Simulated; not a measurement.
# AlH₃Cl (doublet): correlated methods under varied settings at distance Al1–H4 along a hydrogen transfer = 1.586 Å

What do other methods and options give for AlH₃Cl (doublet) at this geometry, and how long do they take?

Computed with an electronic-structure code, Gaussian basis. Level: the settings change from run to run.

13 further runs of the same task are left out: 9 for a known fault of the program, 4 that didn't finish.

### 1 The system

The geometry derives from fragments relaxed apart (PBE0/def2-TZVP) and kept rigid, so it is no stationary point. A hydrogen atom is moved between rigid fragments.

5 atoms, charge 0, spin multiplicity 2.

Atoms are counted from 1 here; the program's logs count them from 0.

Bond lengths: Al1–H2 1.586 Å, Al1–H3 1.586 Å, Al1–H4 1.586 Å. Angles: H2–Al1–H3 120.0°, H2–Al1–H4 120.0°, H3–Al1–H4 120.0°.

Geometry (Å):

```xyz
5
charge 0, multiplicity 2
Al   -1.81115    0.00000    0.00000
H    -2.60407    1.37338    0.00000
H    -2.60407   -1.37338    0.00000
H    -0.22530    0.00000    0.00000
Cl    1.53285    0.00000    0.00000
```

### 2 CCSD(T)/cc-pVDZ

in.yaml reads:

```yaml
crystal:
  periodic: [false, false, false]
  atoms:
    - {symbol: Al, position_ang: [-1.811149, 0.000000, 0.000000]}
    - {symbol: H, position_ang: [-2.604073, 1.373384, 0.000000]}
    - {symbol: H, position_ang: [-2.604073, -1.373384, 0.000000]}
    - {symbol: H, position_ang: [-0.225302, 0.000000, 0.000000]}
    - {symbol: Cl, position_ang: [1.532851, 0.000000, 0.000000]}
basis:
  gaussian: {orbitals: cc-pVDZ}
magnetization: {spin_polarized: false, initial_magnetization: 1}
hamiltonian: {xc: {name: B3LYP}}
correlation: {method: ccsd_t, electrons: valence}
```

Command:

```
$ dft run in.yaml --threads 1 --pin off --events-out ev --progress --plain --max-ram 2393MiB
```

The log of the run (excerpt; [...] marks lines left out):

```text
Functional definition: B3LYP
  name "B3LYP"
  cite "Stephens, Devlin, Chabalowski & Frisch, J. Phys. Chem. 98, 11623 (1994) doi:10.1021/j100096a001"
  cite "Becke, Phys. Rev. A 38, 3098 (1988) doi:10.1103/PhysRevA.38.3098"
  cite "Lee, Yang & Parr, Phys. Rev. B 37, 785 (1988) doi:10.1103/PhysRevB.37.785"
  cite "Vosko, Wilk & Nusair, Can. J. Phys. 58, 1200 (1980) doi:10.1139/p80-159"
[...]
506 factors; integrals over basis functions are off by at most 1.6e-3 eV
[...]
mean field -19167.53017348 eV, -704.3937416567 hartree, gradient 4.1e-6 eV, S^2 0.750000; 2 other end points of the search recorded, 0 dependent functions left out
[...]
10 core orbitals not correlated: weight in the atoms' cores, before any rotation towards them, 1.000 or more for the frozen orbitals, at most 0.000 for the correlated occupied ones
reference -19131.59663345 eV, -703.0732084173 hartree; 7, 6 occupied and 34, 35 virtual orbitals, 506 factors
second order -5.84564287 eV of doubles, -0.27304180 eV of singles
cycle   1  -6.74300938 eV  change   -6.2e-1 eV  update   5.7e-2
[...]
cycle  10  -6.98027406 eV  change    8.1e-6 eV  update   1.0e-5
perturbative correction -0.11751253 eV, -0.0043185057 hartree
Total energy: -19138.69442004 eV, -703.3340472634 hartree
```

It took 3.9 s on 1 thread of Arm Neoverse V1, shared host.

From the report: correlation -7.0978 eV; T1 0.022; largest double amplitude 0.04. The orbitals are Kohn-Sham ones, so correlation energy and T1 don't compare with those on Hartree-Fock orbitals.

### 3 NEVPT2(3,7)/cc-pVDZ

Changes to in.yaml since step 2:

```diff
@@ -9,5 +9,4 @@
 basis:
-  gaussian: {orbitals: cc-pVDZ}
+  gaussian: {orbitals: cc-pVDZ, point_charges: [{charge: 0.50, position_ang: [4.501, -0.636, 0.523]}]}
 magnetization: {spin_polarized: false, initial_magnetization: 1}
-hamiltonian: {xc: {name: B3LYP}}
-correlation: {method: ccsd_t, electrons: valence}
+correlation: {method: sc_nevpt2, electrons: valence, active_space: {window: {electrons: 3, orbitals: 7}}}
```

Launched as before.

The log of the run:

```text
Functional definition: HF
  name "HF"
  cite "Fock, Z. Phys. 61, 126 (1930) doi:10.1007/BF01340294"
  parent pbe
  exchange = exact_x
  correlation = 0
506 factors; integrals over basis functions are off by at most 1.2e-3 eV
mean field evaluation 1: about -19130.5267 eV, gradient 1.5e1 eV
mean field evaluation 2: about -19130.5279 eV, gradient 1.5e1 eV
mean field evaluation 4: about -19132.0993 eV, gradient 1.7e0 eV
mean field evaluation 8: about -19132.1657 eV, gradient 2.0e-1 eV
mean field evaluation 16: about -19131.8756 eV, gradient 5.4e0 eV
mean field -19132.16671105 eV, -703.0941583826 hartree, gradient 4.4e-6 eV, S^2 0.750000; 2 other end points of the search recorded, 0 dependent functions left out
reference -19132.16671105 eV, -703.0941583826 hartree; 17, 16 occupied and 34, 35 virtual orbitals, 506 factors
state -19133.07211395 eV, -703.1274313256 hartree
state -19133.07211395 eV, -703.1274313256 hartree; corrected -19137.92953829 eV, -703.3059383774 hartree
Total energy: -19137.92953829 eV, -703.3059383774 hartree
```

Run time: 2.8 s. Hardware: 1 thread of Arm Neoverse V1, shared host.

From the report: 147 determinants; active occupations 1.97, 1.00, 0.02, 0.01, 0.00, 0.00, 0.00.

### 4 BCCD(T)/def2-mTZVP

Changes to in.yaml since step 3:

```diff
@@ -9,4 +9,5 @@
 basis:
-  gaussian: {orbitals: cc-pVDZ, point_charges: [{charge: 0.50, position_ang: [4.501, -0.636, 0.523]}]}
+  gaussian: {orbitals: def2-mTZVP}
 magnetization: {spin_polarized: false, initial_magnetization: 1}
-correlation: {method: sc_nevpt2, electrons: valence, active_space: {window: {electrons: 3, orbitals: 7}}}
+hamiltonian: {xc: {name: r2SCAN}}
+correlation: {method: bccd_t, electrons: valence}
```

Launched as before.

The log of the run (excerpt; [...] marks lines left out):

```text
Functional definition: r2SCAN
  name "r2SCAN"
  cite "Furness, Kaplan, Ning, Perdew & Sun, J. Phys. Chem. Lett. 11, 8208 (2020) doi:10.1021/acs.jpclett.0c02405"
  cite "Furness, Kaplan, Ning, Perdew & Sun, J. Phys. Chem. Lett. 11, 9248 (2020) doi:10.1021/acs.jpclett.0c03077"
  parent r2scan
[...]
488 factors; integrals over basis functions are off by at most 6.5e-4 eV
[...]
mean field -19164.86600123 eV, -704.2958351326 hartree, gradient 6.0e-6 eV, S^2 0.750000; 0 other end points of the search recorded, 0 dependent functions left out
[...]
10 core orbitals not correlated: weight in the atoms' cores, before any rotation towards them, 1.000 or more for the frozen orbitals, at most 0.000 for the correlated occupied ones
reference -19131.62156519 eV, -703.0741246419 hartree; 7, 6 occupied and 36, 37 virtual orbitals, 488 factors
second order -5.32060216 eV of doubles, -0.27559650 eV of singles
cycle   1  -6.07260335 eV  change   -4.7e-1 eV  update   5.5e-2
[...]
cycle  10  -6.28166985 eV  change    9.2e-6 eV  update   1.5e-5
perturbative correction -0.10816370 eV, -0.0039749426 hartree
Total energy: -19138.01139874 eV, -703.3089466937 hartree
```

Run time: 5.5 s. Hardware: 1 thread of Arm Neoverse V1, shared host.

From the report: correlation -6.3898 eV; largest double amplitude 0.04.

### 5 All runs side by side

Where basis and cores are those of an earlier UCCSDT(Q)/cc-pVDZ run (-19138.8148 eV), and the state is the same kind, the miss against it is given.

```tsv
level	correlated	functions	energy (eV)	from UCCSDT(Q) (meV)	time
CCSD(T)/cc-pVDZ (on B3LYP orbitals)	valence	51	-19138.6944	120.4	3.9 s
NEVPT2(3,7)/cc-pVDZ (beside a point charge)	valence	51	-19137.9295		2.8 s
BCCD(T)/def2-mTZVP (on r2SCAN orbitals)	valence	53	-19138.0114		5.5 s
```

### 6 What came out

| quantity | value |
| --- | --- |
| runs | 3 |
| quickest | NEVPT2(3,7)/cc-pVDZ (beside a point charge), 2.8 s |
| slowest | BCCD(T)/def2-mTZVP (on r2SCAN orbitals), 5.5 s |

In words: Total energies in different bases, with other cores or another treatment of relativity can't be set against each other. The times lie within a factor of two. Cores frozen from Kohn-Sham orbitals shift the total energy.
